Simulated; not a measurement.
# NH₃O (triplet): correlated methods under varied settings at distance O1–H3 along a hydrogen transfer = 1.040 Å

Aim: run NH₃O (triplet) at one geometry under a spread of methods and options, and see what each costs and gives.

Program: an electronic-structure code, Gaussian basis. Level of theory: the settings change from run to run. These are calculated values, not measurements.

10 further runs of the same task are left out: 9 that didn't finish, 1 set aside as unsound or not needed.

## (1) What is computed

The geometry derives from fragments relaxed apart (PBE0/def2-TZVP) and kept rigid, so it is no stationary point. A hydrogen atom is moved between rigid fragments.

5 atoms, charge 0, spin multiplicity 3.

Atoms are counted from 1 here; the program's logs count them from 0.

Bond lengths: O1–H2 0.960 Å, O1–H3 1.040 Å, N4–H5 1.040 Å. Angles: H2–O1–H3 105.1°.

## (2) CCSD/6-31G

Contents of in.yaml:

```yaml
crystal:
  periodic: [false, false, false]
  atoms:
    - {symbol: O, position_ang: [-1.197421, 0.002370, 0.000000]}
    - {symbol: H, position_ang: [-1.446730, 0.928945, 0.000000]}
    - {symbol: H, position_ang: [-0.157421, 0.002370, 0.000000]}
    - {symbol: N, position_ang: [1.365579, 0.002370, 0.000000]}
    - {symbol: H, position_ang: [1.634661, -1.001857, 0.000000]}
basis:
  gaussian: {orbitals: 6-31G, point_charges: [{charge: 0.50, position_ang: [5.588, -0.129, -0.059]}]}
magnetization: {spin_polarized: true, initial_magnetization: 2}
hamiltonian: {xc: {name: r2SCAN}}
correlation: {method: ccsd, electrons: outside_noble_gas}
scf: {lower_state_search: light}
```

Command:

```sh
$ dft run in.yaml --threads 1 --pin off --events-out ev --progress --plain --max-ram 2393MiB
```

Output (excerpt; [...] marks lines left out):

```text
Functional definition: r2SCAN
  name "r2SCAN"
  cite "Furness, Kaplan, Ning, Perdew & Sun, J. Phys. Chem. Lett. 11, 8208 (2020) doi:10.1021/acs.jpclett.0c02405"
  cite "Furness, Kaplan, Ning, Perdew & Sun, J. Phys. Chem. Lett. 11, 9248 (2020) doi:10.1021/acs.jpclett.0c03077"
  parent r2scan
[...]
303 factors; integrals over basis functions are off by at most 3.2e-4 eV
[...]
mean field -3578.76837057 eV, -131.5173118422 hartree, gradient 3.1e-6 eV, S^2 2.008760; 2 other end points of the search recorded, 0 dependent functions left out
2 core orbitals not correlated: weight in the atoms' cores, before any rotation towards them, 1.000 or more for the frozen orbitals, at most 0.000 for the correlated occupied ones
reference -3561.51455873 eV, -130.8832459519 hartree; 8, 6 occupied and 14, 16 virtual orbitals, 303 factors
second order -5.63722701 eV of doubles, -0.35175800 eV of singles
cycle   1  -5.89055829 eV  change    9.6e-2 eV  update   7.7e-2
[...]
cycle  13  -6.23612023 eV  change   -7.3e-6 eV  update   7.1e-6
Total energy: -3567.75067895 eV, -131.1124191432 hartree
```

Wall time 2.4 s (1 thread of Arm Neoverse V2, shared host).

From the report: ⟨S²⟩ of the determinant 2.009 (pure triplet: 2.00); correlation -6.2361 eV; T1 0.028; largest double amplitude 0.05. The orbitals are Kohn-Sham ones, so correlation energy and T1 don't compare with those on Hartree-Fock orbitals.

## (3) CASCI(12,8)/6-31G

Contents of in.yaml:

```yaml
crystal:
  periodic: [false, false, false]
  atoms:
    - {symbol: O, position_ang: [-1.197421, 0.002370, 0.000000]}
    - {symbol: H, position_ang: [-1.446730, 0.928945, 0.000000]}
    - {symbol: H, position_ang: [-0.157421, 0.002370, 0.000000]}
    - {symbol: N, position_ang: [1.365579, 0.002370, 0.000000]}
    - {symbol: H, position_ang: [1.634661, -1.001857, 0.000000]}
basis:
  gaussian: {orbitals: 6-31G}
magnetization: {spin_polarized: false, initial_magnetization: 2}
correlation: {active_space: {window: {electrons: 12, orbitals: 8}, fixed_orbitals: true, states: [{multiplicity: 3, weights: [0.5, 1, 0.5]}, {multiplicity: 5, weights: [1]}]}}
accuracy: high
```

Same command.

Output:

```text
Functional definition: HF
  name "HF"
  cite "Fock, Z. Phys. 61, 126 (1930) doi:10.1007/BF01340294"
  parent pbe
  exchange = exact_x
  correlation = 0
519 factors; integrals over basis functions are off by at most 4.0e-9 eV
mean field evaluation 1: about -3559.7517 eV, gradient 3.1e1 eV
mean field evaluation 2: about -3559.7516 eV, gradient 3.1e1 eV
mean field evaluation 4: about -3562.0190 eV, gradient 2.9e0 eV
mean field evaluation 8: about -3562.0568 eV, gradient 1.2e-3 eV
mean field evaluation 16: about -3562.0568 eV, gradient 2.8e-8 eV
mean field -3562.05678215 eV, -130.9031722952 hartree, gradient 2.8e-8 eV, S^2 2.000000; 0 other end points of the search recorded, 0 dependent functions left out
reference -3562.05678215 eV, -130.9031722952 hartree; 10, 8 occupied and 14, 16 virtual orbitals, 519 factors
state -3562.22269096 eV, -130.9092693315 hartree
state -3558.35681066 eV, -130.7672008509 hartree
state -3558.18005776 eV, -130.7607053017 hartree
state -3551.87807343 eV, -130.5291116492 hartree
Total energy: -3556.81208615 eV, -130.7104332722 hartree
```

Run time: 0.15 s. Hardware: 1 thread of Arm Neoverse V2, shared host.

From the report: 384 determinants; active occupations (of the averaged states) 2.00, 2.00, 2.00, 1.99, 1.33, 1.17, 1.17, 0.34.

## (4) BCCD(T) on UHF/def2-SVP

Contents of in.yaml:

```yaml
crystal:
  periodic: [false, false, false]
  atoms:
    - {symbol: O, position_ang: [-1.197421, 0.002370, 0.000000]}
    - {symbol: H, position_ang: [-1.446730, 0.928945, 0.000000]}
    - {symbol: H, position_ang: [-0.157421, 0.002370, 0.000000]}
    - {symbol: N, position_ang: [1.365579, 0.002370, 0.000000]}
    - {symbol: H, position_ang: [1.634661, -1.001857, 0.000000]}
basis:
  gaussian: {orbitals: def2-SVP}
magnetization: {spin_polarized: true, initial_magnetization: 2}
correlation: {method: bccd_t, electrons: valence}
scf: {lower_state_search: light}
```

The command is unchanged.

Output (excerpt; [...] marks lines left out):

```text
Functional definition: HF
  name "HF"
  cite "Fock, Z. Phys. 61, 126 (1930) doi:10.1007/BF01340294"
  parent pbe
[...]
428 factors; integrals over basis functions are off by at most 1.6e-3 eV
[...]
mean field -3560.71513352 eV, -130.8538676176 hartree, gradient 3.1e-6 eV, S^2 2.017788; 0 other end points of the search recorded, 0 dependent functions left out
2 core orbitals not correlated: weight in the atoms' cores, before any rotation towards them, 1.000 or more for the frozen orbitals, at most 0.000 for the correlated occupied ones
reference -3560.71513352 eV, -130.8538676176 hartree; 8, 6 occupied and 33, 35 virtual orbitals, 428 factors
second order -8.53772598 eV of doubles, -0.00000000 eV of singles
cycle   1  -9.03081853 eV  change   -4.9e-1 eV  update   5.5e-2
[...]
cycle  13  -9.28579995 eV  change   -5.5e-6 eV  update   8.8e-6
perturbative correction -0.16469927 eV, -0.0060525865 hartree
Total energy: -3570.16563274 eV, -131.2011670582 hartree
```

Run time: 1.4 s. Hardware: 1 thread of Arm Neoverse V2, shared host.

From the report: ⟨S²⟩ of the determinant 2.018 (pure triplet: 2.00); correlation -9.4505 eV; largest double amplitude 0.05.

## (5) CCSD(T)/cc-pVDZ

Changes to in.yaml since step 4:

```diff
@@ -9,5 +9,5 @@
 basis:
-  gaussian: {orbitals: def2-SVP}
+  gaussian: {orbitals: cc-pVDZ}
 magnetization: {spin_polarized: true, initial_magnetization: 2}
-correlation: {method: bccd_t, electrons: valence}
-scf: {lower_state_search: light}
+hamiltonian: {xc: {name: B3LYP}}
+correlation: {method: ccsd_t, electrons: all}
```

Launched as before.

Output (excerpt; [...] marks lines left out):

```text
Functional definition: B3LYP
  name "B3LYP"
  cite "Stephens, Devlin, Chabalowski & Frisch, J. Phys. Chem. 98, 11623 (1994) doi:10.1021/j100096a001"
  cite "Becke, Phys. Rev. A 38, 3098 (1988) doi:10.1103/PhysRevA.38.3098"
  cite "Lee, Yang & Parr, Phys. Rev. B 37, 785 (1988) doi:10.1103/PhysRevB.37.785"
  cite "Vosko, Wilk & Nusair, Can. J. Phys. 58, 1200 (1980) doi:10.1139/p80-159"
[...]
397 factors; integrals over basis functions are off by at most 1.5e-3 eV
[...]
mean field -3582.12606997 eV, -131.6407050191 hartree, gradient 3.8e-6 eV, S^2 2.006682; 0 other end points of the search recorded, 0 dependent functions left out
reference -3563.45400057 eV, -130.9545191251 hartree; 10, 8 occupied and 33, 35 virtual orbitals, 397 factors
second order -9.10323823 eV of doubles, -0.33971438 eV of singles
cycle   1  -9.58850845 eV  change   -1.5e-1 eV  update   6.8e-2
[...]
cycle  12  -9.90164640 eV  change    2.0e-5 eV  update   1.7e-5
perturbative correction -0.17919657 eV, -0.0065853523 hartree
Total energy: -3573.53484354 eV, -131.3249832712 hartree
```

Wall time 2.3 s (1 thread of Arm Neoverse V2, shared host).

From the report: ⟨S²⟩ of the determinant 2.007 (pure triplet: 2.00); correlation -10.0808 eV; T1 0.018; largest double amplitude 0.05. The orbitals are Kohn-Sham ones, so correlation energy and T1 don't compare with those on Hartree-Fock orbitals.

## (6) All runs side by side

```
                                                 level         correlated  functions  energy (eV)    time
CCSD/6-31G (beside a point charge, on r2SCAN orbitals)  outside noble gas         24   -3567.7507   2.4 s
            CASCI(12,8)/6-31G (mean of several states)                            24   -3556.8121  0.15 s
                               BCCD(T) on UHF/def2-SVP            valence         43   -3570.1656   1.4 s
                   CCSD(T)/cc-pVDZ (on B3LYP orbitals)                all         43   -3573.5348   2.3 s
```

## (7) Outcome

| quantity | value |
| --- | --- |
| runs | 4 |
| quickest | CASCI(12,8)/6-31G (mean of several states), 0.15 s |
| slowest | CCSD/6-31G (beside a point charge, on r2SCAN orbitals), 2.4 s |

What this shows: Total energies in different bases, with other cores or another treatment of relativity can't be set against each other. CCSD/6-31G (beside a point charge, on r2SCAN orbitals) took 16 times as long as CASCI(12,8)/6-31G (mean of several states); the jobs differ in more than the method.
